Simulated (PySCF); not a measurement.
# `CCF`: ΔSCF against reference XPS values

Measured values to reproduce (core binding energies): C 1s of C1 291.13 eV [1]; C 1s of C2 293.28 eV [1]. Sources and the comparison follow the method.

C2H5F.
Z-matrix (Å and degrees, PBE0-D3(BJ)/def2-TZVP geometry), rows numbered from 1:
```
C 
C   1  1.5033
F   2  1.3861  1  110.10
H   1  1.0917  2  110.57  3   -57.08
H   1  1.0914  2  111.03  3    63.43
H   1  1.0928  2  109.91  3  -176.63
H   2  1.0941  1  111.66  3  -119.12
H   2  1.0942  1  111.45  3   119.06
```

Computed, not measured: PySCF 2.14.0, delta-SCF UKS SCAN, pcX-3 on the ionised atom, pcseg-2 elsewhere, spin-free X2C. Each binding energy is the total energy of the core-ionised species, with the hole localised on one atom, minus that of the ground state; both are solved self-consistently, so orbital relaxation is included.

```csv
atom,environment,level,this calculation (eV),reference (eV),difference (eV),source
C1,methyl carbon,C 1s,291.07,291.13,-0.06,[1]
C2,sp3 C–F carbon,C 1s,293.18,293.28,-0.10,[1]
```

[1] measured, gas; Wang, Chong, Molecules 2025, 30, 2887 (The role of exchange energy in modeling core-electron binding energies of strongly polar bonds) Note: vertical; atom not marked; the other carbon is marked in row 46. Note: vertical.

**Question.** How well does this level of theory reproduce the measurements here?

**Answer.** Over the 2 different measured values (2 distinct lines) the mean signed difference is -0.08 eV, the mean unsigned one 0.08 eV and the largest 0.10 eV. The calculation is vertical and has no vibrational structure, and measured positions depend on the energy calibration.

**Question.** What does the calculation give for the levels without a reference value here?

**Answer.** F3 F 1s 692.28 eV.

Lowest listed C 1s: C1, bonded to C and 3 H. Highest, 2.11 eV above it: C2, bonded to F, C and 2 H.

Geometry: PBE0-D3(BJ)/def2-TZVP; no solvent, vibrations or thermal averaging.

Time: 44 s of wall time; peak memory 0.62 GiB. Hardware: an Arm Neoverse N1 with one thread (shared host).
